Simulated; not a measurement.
# CHAlO (triplet): correlated methods under varied settings at a displaced geometry (v1)

Aim: run CHAlO (triplet) at one geometry under a spread of methods and options, and see what each costs and gives.

The runs use an electronic-structure code, Gaussian basis; the settings change from run to run.

24 further runs of the same task are left out: 5 that didn't finish, 19 set aside as unsound or not needed. Runs told in other sessions of the task aren't counted.

## 1. The geometry

The geometry is a PBE0/def2-TZVP stationary point (not a proven minimum) with its atoms shifted at random (size 0.040 Å).

4 atoms, charge 0, spin multiplicity 3.

Atoms are counted from 1 here; the program's logs count them from 0.

Bond lengths: Al1–C2 1.944 Å, C2–O3 1.340 Å, O3–H4 0.905 Å. Angles: Al1–C2–O3 171.0°, C2–O3–H4 115.2°.

## 2. CCSDTQ on UHF/STO-3G

in.yaml

```yaml
crystal:
  periodic: [false, false, false]
  atoms:
    - {symbol: Al, position_ang: [0.002338, -0.164460, 2.242320]}
    - {symbol: C, position_ang: [0.001472, -0.093665, 0.300032]}
    - {symbol: O, position_ang: [0.049471, -0.250448, -1.030229]}
    - {symbol: H, position_ang: [-0.053281, 0.508573, -1.512123]}
basis:
  gaussian: {orbitals: STO-3G}
magnetization: {spin_polarized: true, initial_magnetization: 2}
correlation: {method: ccsdtq, electrons: outside_noble_gas}
```

Run with:

```bash
> dft run in.yaml --threads 1 --pin off --events-out ev --progress --plain --max-ram 2393MiB
```

The log of the run (excerpt; [...] marks lines left out):

```text
Functional definition: HF
  name "HF"
  cite "Fock, Z. Phys. 61, 126 (1930) doi:10.1007/BF01340294"
  parent pbe
[...]
338 factors; integrals over basis functions are off by at most 2.7e-8 eV
[...]
mean field -9542.49252070 eV, -350.6801320019 hartree, gradient 2.5e-6 eV, S^2 2.037587; 2 other end points of the search recorded, 0 dependent functions left out
7 core orbitals not correlated: weight in the atoms' cores, before any rotation towards them, 1.000 or more for the frozen orbitals, at most 0.000 for the correlated occupied ones
reference -9542.49252070 eV, -350.6801320019 hartree; 8, 6 occupied and 5, 7 virtual orbitals, 338 factors
second order -2.04054953 eV of doubles, -0.00000000 eV of singles
cycle   1  -2.50443486 eV  change   -4.6e-1 eV  update   8.8e-2
[...]
cycle  26  -3.00246610 eV  change    3.7e-7 eV  update   7.9e-7
Total energy: -9545.49498680 eV, -350.7904705959 hartree
```

Wall time 15 s (1 thread of AMD EPYC 9R45, shared host).

From the report: ⟨S²⟩ of the determinant 2.038 (pure triplet: 2.00); correlation -3.0025 eV; T1 0.024; largest double amplitude 0.09.

## 3. CCSD on ROHF/cc-pVDZ

Edit in.yaml of step 2 so:

```diff
@@ -8,4 +8,4 @@
 basis:
-  gaussian: {orbitals: STO-3G}
-magnetization: {spin_polarized: true, initial_magnetization: 2}
-correlation: {method: ccsdtq, electrons: outside_noble_gas}
+  gaussian: {orbitals: cc-pVDZ}
+magnetization: {spin_polarized: false, initial_magnetization: 2}
+correlation: {method: ccsd, electrons: all, diis_vectors: 2}
```

Launched as before.

The log of the run (excerpt; [...] marks lines left out):

```text
Functional definition: HF
  name "HF"
  cite "Fock, Z. Phys. 61, 126 (1930) doi:10.1007/BF01340294"
  parent pbe
[...]
486 factors; integrals over basis functions are off by at most 1.3e-3 eV
[...]
mean field -9663.49616252 eV, -355.1269338196 hartree, gradient 1.4e-6 eV, S^2 2.000000; 7 other end points of the search recorded, 0 dependent functions left out
[...]
determinant -9663.49616252 eV, -355.1269338196 hartree, with singles and doubles -9673.40822897 eV, -355.4911955432 hartree
determinant -9661.32241871 eV, -355.0470502080 hartree, with singles and doubles -9671.61897665 eV, -355.4254417330 hartree
determinant -9661.30492134 eV, -355.0464071914 hartree, with singles and doubles -9671.74464558 eV, -355.4300599809 hartree
determinant -9660.77912271 eV, -355.0270844484 hartree, with singles and doubles -9671.18584820 eV, -355.4095245561 hartree
determinant -9660.01758925 eV, -354.9990986100 hartree, with singles and doubles -9669.98703700 eV, -355.3654690571 hartree
reference -9663.49616252 eV, -355.1269338196 hartree; 15, 13 occupied and 36, 38 virtual orbitals, 486 factors
second order -8.97100935 eV of doubles, -0.10707739 eV of singles
cycle   1  -9.91253323 eV  change   -4.7e-4 eV  update   1.9e-3
[...]
cycle  12  -9.91358772 eV  change    1.6e-5 eV  update   2.2e-5
Total energy: -9673.40975024 eV, -355.4912514488 hartree
```

Wall time 4.9 s (1 thread of AMD EPYC 9R45, shared host).

From the report: correlation -9.9136 eV; T1 0.020; largest double amplitude 0.09.

## 4. MP2 on UHF/cc-pVDZ

Edit in.yaml of step 3 so:

```diff
@@ -9,3 +9,5 @@
   gaussian: {orbitals: cc-pVDZ}
-magnetization: {spin_polarized: false, initial_magnetization: 2}
-correlation: {method: ccsd, electrons: all, diis_vectors: 2}
+magnetization: {spin_polarized: true, initial_magnetization: 2}
+correlation: {method: mp2, electrons: outside_noble_gas}
+scf: {lower_state_search: off}
+output: {forces: true}
```

Launched as before.

The log of the run (excerpt; [...] marks lines left out):

```text
Functional definition: HF
  name "HF"
  cite "Fock, Z. Phys. 61, 126 (1930) doi:10.1007/BF01340294"
  parent pbe
[...]
486 factors; integrals over basis functions are off by at most 1.3e-3 eV
[...]
mean field -9663.70594578 eV, -355.1346432121 hartree, gradient 3.0e-6 eV, S^2 2.061948; 0 other end points of the search recorded, 0 dependent functions left out
7 core orbitals not correlated: weight in the atoms' cores, before any rotation towards them, 1.000 or more for the frozen orbitals, at most 0.000 for the correlated occupied ones
reference -9663.70594578 eV, -355.1346432121 hartree; 8, 6 occupied and 36, 38 virtual orbitals, 486 factors
second order -8.56051963 eV of doubles, -0.00000000 eV of singles
[...]
Total energy: -9672.26646541 eV, -355.4492365061 hartree
Atom 0 at     0.002338    -0.164460     2.242320 Å, force    -0.032013     0.115252     0.260522 eV/Å
Atom 1 at     0.001472    -0.093665     0.300032 Å, force     0.072815    -0.133456    -1.241924 eV/Å
Atom 2 at     0.049471    -0.250448    -1.030229 Å, force     0.480311    -3.756377     2.887809 eV/Å
Atom 3 at    -0.053281     0.508573    -1.512123 Å, force    -0.521112     3.774581    -1.906407 eV/Å
Dipole moment:    -0.026707     0.245257    -0.448381 e Å
Checks for a lower state left out: starts, cluster_reference, orbital_swaps, neighbouring_geometries, increment
```

It took 0.36 s on 1 thread of AMD EPYC 9R45, shared host.

From the report: ⟨S²⟩ of the determinant 2.062 (pure triplet: 2.00).

## 5. CCSD on ROHF/cc-pVDZ

Edit in.yaml of step 4 so:

```diff
@@ -9,5 +9,4 @@
   gaussian: {orbitals: cc-pVDZ}
-magnetization: {spin_polarized: true, initial_magnetization: 2}
-correlation: {method: mp2, electrons: outside_noble_gas}
+magnetization: {spin_polarized: false, initial_magnetization: 2}
+correlation: {method: ccsd, electrons: all}
 scf: {lower_state_search: off}
-output: {forces: true}
```

The command is unchanged.

The log of the run (excerpt; [...] marks lines left out):

```text
Functional definition: HF
  name "HF"
  cite "Fock, Z. Phys. 61, 126 (1930) doi:10.1007/BF01340294"
  parent pbe
[...]
486 factors; integrals over basis functions are off by at most 1.3e-3 eV
[...]
mean field -9663.49616252 eV, -355.1269338196 hartree, gradient 1.4e-6 eV, S^2 2.000000; 0 other end points of the search recorded, 0 dependent functions left out
reference -9663.49616252 eV, -355.1269338196 hartree; 15, 13 occupied and 36, 38 virtual orbitals, 486 factors
second order -8.97100935 eV of doubles, -0.10707739 eV of singles
cycle   1  -9.49228746 eV  change   -4.1e-1 eV  update   9.8e-2
[...]
cycle  13  -9.91358807 eV  change   -1.9e-5 eV  update   2.7e-5
Total energy: -9673.40975059 eV, -355.4912514615 hartree
Checks for a lower state left out: stability, starts, cluster_reference, orbital_swaps, neighbouring_geometries, increment
```

It took 1.5 s on 1 thread of AMD EPYC 9R45, shared host.

From the report: correlation -9.9136 eV; T1 0.020; largest double amplitude 0.09.

## 6. CCSD(T) on ROHF/6-31G

Edit in.yaml of step 5 so:

```diff
@@ -8,5 +8,5 @@
 basis:
-  gaussian: {orbitals: cc-pVDZ}
+  gaussian: {orbitals: 6-31G}
 magnetization: {spin_polarized: false, initial_magnetization: 2}
-correlation: {method: ccsd, electrons: all}
-scf: {lower_state_search: off}
+hamiltonian: {pseudopotentials: {relativity: none}}
+correlation: {method: ccsd_t, electrons: outside_noble_gas, diis_vectors: 1}
```

Same command.

The log of the run (excerpt; [...] marks lines left out):

```text
Functional definition: HF
  name "HF"
  cite "Fock, Z. Phys. 61, 126 (1930) doi:10.1007/BF01340294"
  parent pbe
[...]
372 factors; integrals over basis functions are off by at most 3.2e-4 eV
[...]
mean field -9661.25389211 eV, -355.0445319018 hartree, gradient 3.7e-6 eV, S^2 2.000000; 7 other end points of the search recorded, 0 dependent functions left out
[...]
determinant -9661.25389211 eV, -355.0445319018 hartree, with singles and doubles -9667.50946858 eV, -355.2744200969 hartree
determinant -9659.10704709 eV, -354.9656368028 hartree, with singles and doubles -9666.02677471 eV, -355.2199321025 hartree
determinant -9659.08555343 eV, -354.9648469251 hartree, with singles and doubles -9666.20271408 eV, -355.2263977548 hartree
determinant -9658.85004498 eV, -354.9561921495 hartree, with singles and doubles -9666.04317640 eV, -355.2205348532 hartree
determinant -9657.88086624 eV, -354.9205754874 hartree, with singles and doubles -9664.09929317 eV, -355.1490984623 hartree
7 core orbitals not correlated: weight in the atoms' cores, before any rotation towards them, 1.000 or more for the frozen orbitals, at most 0.000 for the correlated occupied ones
reference -9661.25389211 eV, -355.0445319018 hartree; 8, 6 occupied and 18, 20 virtual orbitals, 372 factors
second order -5.44513244 eV of doubles, -0.09673175 eV of singles
cycle   1  -6.25608253 eV  change   -5.1e-4 eV  update   2.2e-3
[...]
cycle  26  -6.25776111 eV  change   -8.6e-7 eV  update   1.5e-5
perturbative correction -0.15204673 eV, -0.0055876144 hartree
Total energy: -9667.66369995 eV, -355.2800879954 hartree
```

Wall time 0.78 s (1 thread of AMD EPYC 9R45, shared host).

From the report: correlation -6.4098 eV; T1 0.032; largest double amplitude 0.07.

## 7. NEVPT2(2,3)/6-31G

Edit in.yaml of step 6 so:

```diff
@@ -10,3 +10,2 @@
 magnetization: {spin_polarized: false, initial_magnetization: 2}
-hamiltonian: {pseudopotentials: {relativity: none}}
-correlation: {method: ccsd_t, electrons: outside_noble_gas, diis_vectors: 1}
+correlation: {method: sc_nevpt2, electrons: outside_noble_gas, active_space: {window: {electrons: 2, orbitals: 3}}}
```

Launched as before.

The log of the run (excerpt; [...] marks lines left out):

```text
Functional definition: HF
  name "HF"
  cite "Fock, Z. Phys. 61, 126 (1930) doi:10.1007/BF01340294"
  parent pbe
[...]
372 factors; integrals over basis functions are off by at most 3.2e-4 eV
[...]
mean field -9661.25389211 eV, -355.0445319018 hartree, gradient 3.7e-6 eV, S^2 2.000000; 4 other end points of the search recorded, 0 dependent functions left out
reference -9661.25389211 eV, -355.0445319018 hartree; 15, 13 occupied and 18, 20 virtual orbitals, 372 factors
state -9661.25389211 eV, -355.0445319018 hartree
state -9661.25389211 eV, -355.0445319018 hartree; corrected -9666.77714546 eV, -355.2475077186 hartree
WARN: 1 active orbitals are nearly empty or full. The corrections depend on them more than the energy does, and are more stable in an active space without them
Total energy: -9666.77714546 eV, -355.2475077186 hartree
```

Wall time 0.27 s (1 thread of AMD EPYC 9R45, shared host).

From the report: 9 determinants; active occupations 1.00, 1.00, 0.00. The report marks this result as in doubt.

## 8. HF (UHF)/cc-pVDZ

in.yaml

```yaml
crystal:
  periodic: [false, false, false]
  atoms:
    - {symbol: Al, position_ang: [0.002338, -0.164460, 2.242320]}
    - {symbol: C, position_ang: [0.001472, -0.093665, 0.300032]}
    - {symbol: O, position_ang: [0.049471, -0.250448, -1.030229]}
    - {symbol: H, position_ang: [-0.053281, 0.508573, -1.512123]}
basis:
  gaussian: {orbitals: cc-pVDZ}
magnetization: {spin_polarized: true, initial_magnetization: 2}
hamiltonian: {xc: hf}
output: {forces: true, orbitals: {seedname: orbitals}}
```

Same command.

The log of the run (excerpt; [...] marks lines left out):

```text
Functional definition: HF
  name "HF"
  cite "Fock, Z. Phys. 61, 126 (1930) doi:10.1007/BF01340294"
  parent pbe
[...]
486 factors; integrals over basis functions are off by at most 1.3e-3 eV
[...]
mean field -9663.70594578 eV, -355.1346432121 hartree, gradient 2.7e-5 eV, S^2 2.061948; 3 other end points of the search recorded, 0 dependent functions left out
[...]
reference -9663.70594578 eV, -355.1346432121 hartree; 15, 13 occupied and 36, 38 virtual orbitals, 486 factors
Total energy: -9663.70594578 eV, -355.1346432121 hartree
Atom 0 at     0.002338    -0.164460     2.242320 Å, force     0.007958    -0.040729    -0.029355 eV/Å
Atom 1 at     0.001472    -0.093665     0.300032 Å, force    -0.021627     0.255090    -1.081706 eV/Å
Atom 2 at     0.049471    -0.250448    -1.030229 Å, force     0.391931    -2.934418     2.339766 eV/Å
Atom 3 at    -0.053281     0.508573    -1.512123 Å, force    -0.378262     2.720057    -1.228705 eV/Å
Dipole moment:    -0.036923     0.284149    -0.246756 e Å
```

Run time: 0.63 s. Hardware: 1 thread of AMD EPYC 9R45, shared host.

From the report: ⟨S²⟩ of the determinant 2.062 (pure triplet: 2.00).

## 9. NEVPT4(SD)(8,5)/STO-3G

Edit in.yaml of step 8 so:

```diff
@@ -8,5 +8,5 @@
 basis:
-  gaussian: {orbitals: cc-pVDZ}
-magnetization: {spin_polarized: true, initial_magnetization: 2}
-hamiltonian: {xc: hf}
-output: {forces: true, orbitals: {seedname: orbitals}}
+  gaussian: {orbitals: STO-3G}
+magnetization: {spin_polarized: false, initial_magnetization: 2}
+correlation: {method: fic_nevpt4_sd, electrons: valence, active_space: {window: {electrons: 8, orbitals: 5}}}
+scf: {lower_state_search: off}
```

Launched as before.

The log of the run (excerpt; [...] marks lines left out):

```text
Functional definition: HF
  name "HF"
  cite "Fock, Z. Phys. 61, 126 (1930) doi:10.1007/BF01340294"
  parent pbe
[...]
246 factors; integrals over basis functions are off by at most 5.1e-5 eV
[...]
mean field -9542.24688573 eV, -350.6711050833 hartree, gradient 1.7e-6 eV, S^2 2.000000; 0 other end points of the search recorded, 0 dependent functions left out
reference -9542.24688573 eV, -350.6711050833 hartree; 15, 13 occupied and 5, 7 virtual orbitals, 246 factors
state -9542.27186745 eV, -350.6720231446 hartree
state -9542.27186745 eV, -350.6720231446 hartree; corrected -9545.22337191 eV, -350.7804889329 hartree
WARN: 1 active orbitals are nearly empty or full. The corrections depend on them more than the energy does, and are more stable in an active space without them
Total energy: -9545.22337191 eV, -350.7804889329 hartree
Checks for a lower state left out: stability, starts, cluster_reference, orbital_swaps, neighbouring_geometries, increment
```

Run time: 0.15 s. Hardware: 1 thread of AMD EPYC 9R45, shared host.

From the report: 25 determinants; active occupations 2.00, 2.00, 2.00, 1.00, 1.00. The report marks this result as in doubt.

## 10. NEVPT4(SD)(6,5)/STO-3G

Edit in.yaml of step 9 so:

```diff
@@ -10,3 +10,2 @@
 magnetization: {spin_polarized: false, initial_magnetization: 2}
-correlation: {method: fic_nevpt4_sd, electrons: valence, active_space: {window: {electrons: 8, orbitals: 5}}}
-scf: {lower_state_search: off}
+correlation: {method: fic_nevpt4_sd, electrons: outside_noble_gas, active_space: {window: {electrons: 6, orbitals: 5}}}
```

Same command.

The log of the run (excerpt; [...] marks lines left out):

```text
Functional definition: HF
  name "HF"
  cite "Fock, Z. Phys. 61, 126 (1930) doi:10.1007/BF01340294"
  parent pbe
[...]
246 factors; integrals over basis functions are off by at most 5.1e-5 eV
[...]
mean field -9542.24688573 eV, -350.6711050833 hartree, gradient 1.7e-6 eV, S^2 2.000000; 0 other end points of the search recorded, 0 dependent functions left out
reference -9542.24688573 eV, -350.6711050833 hartree; 15, 13 occupied and 5, 7 virtual orbitals, 246 factors
state -9542.93364890 eV, -350.6963431643 hartree
state -9542.93364890 eV, -350.6963431643 hartree; corrected -9545.29189979 eV, -350.7830072861 hartree
state -9542.75027034 eV, -350.6896041265 hartree
state -9542.75027034 eV, -350.6896041265 hartree; corrected -9545.23064436 eV, -350.7807561907 hartree
state -9542.93364890 eV, -350.6963431643 hartree; corrected -9545.29189979 eV, -350.7830072861 hartree
Total energy: -9545.29189979 eV, -350.7830072861 hartree
```

Run time: 0.45 s. Hardware: 1 thread of AMD EPYC 9R45, shared host.

From the report: 100 determinants; active occupations 1.99, 1.98, 1.01, 1.00, 0.02.

## 11. All runs side by side

Where basis and cores are those of an earlier UCCSDT(Q)/cc-pVDZ run (-9673.5150 eV), and the records show the same count of frozen orbitals and kind of state, the miss against it is given; a blank cell means that this couldn't be shown. † marks a result that the program doubts.

| level | correlated | functions | energy (eV) | from UCCSDT(Q) (meV) | time |
| --- | --- | --- | --- | --- | --- |
| CCSDTQ on UHF/STO-3G | outside noble gas | 20 | -9545.4950 |  | 15 s |
| CCSD on ROHF/cc-pVDZ | all | 51 | -9673.4098 |  | 4.9 s |
| MP2 on UHF/cc-pVDZ | outside noble gas | 51 | -9672.2665 | 1248.6 | 0.36 s |
| CCSD on ROHF/cc-pVDZ | all | 51 | -9673.4098 |  | 1.5 s |
| CCSD(T) on ROHF/6-31G | outside noble gas | 33 | -9667.6637 |  | 0.78 s |
| NEVPT2(2,3)/6-31G † | outside noble gas | 33 | -9666.7771 |  | 0.27 s |
| HF (UHF)/cc-pVDZ |  | 51 | -9663.7059 | 9809.1 | 0.63 s |
| NEVPT4(SD)(8,5)/STO-3G † | valence | 20 | -9545.2234 |  | 0.15 s |
| NEVPT4(SD)(6,5)/STO-3G | outside noble gas | 20 | -9545.2919 |  | 0.45 s |

## 12. Summary of results

| quantity | value |
| --- | --- |
| runs | 9 |
| quickest | NEVPT4(SD)(8,5)/STO-3G †, 0.15 s |
| slowest | CCSDTQ on UHF/STO-3G, 15 s |

In words: Total energies in different bases, with other cores or another treatment of relativity can't be set against each other. CCSDTQ on UHF/STO-3G took 100 times as long as NEVPT4(SD)(8,5)/STO-3G †; the jobs differ in more than the method. Hartree-Fock, CASSCF and CASCI lack dynamic correlation by design.
